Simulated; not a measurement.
According to the unnamed program at the PBE level (PAW), PtS in the tetragonal phase (P4_2/mmc; Pt on 2c, S on 2e) relaxes to a = 3.532 Å, c = 6.111 Å. Pt has 4 nearest neighbours from 2.34 Å (square planar); S has 4 nearest neighbours from 2.34 Å (tetrahedral). Its formation energy from the elements is -0.44 eV/atom, with no fitted shifts.

The Kohn–Sham gap is 0.42 eV (direct). The valence maximum lies at M and the conduction minimum at M. Electrons at the band edge weigh 0.82, 1.2, 1.2 mₑ (principal values).

The bulk modulus is 123 GPa.

Measured, for comparison: gap (eV) 0.80 [room temperature; as given in M. J. van Setten, M. Giantomassi, X. Gonze et al., Physical review. B. (2017), arXiv:1709.07349] against 0.42 (no spin–orbit coupling). The calculation is for a static lattice.

The cell is a constructed one: a structure type filled with these elements; the Crystallography Open Database files this formula in space group No. 131, but the cells were not matched. Whether it is the stable phase at ambient conditions was not checked. The PBE relaxation kept the symmetry of its start; whether a distortion lowers the energy is not shown. No spin polarisation was allowed. The references are the lowest solids computed at this level, not always the standard phases. Scalar-relativistic: spin–orbit coupling is off unless named, which matters more the heavier the elements.

Potentials: the later of the program's two PAW sets.
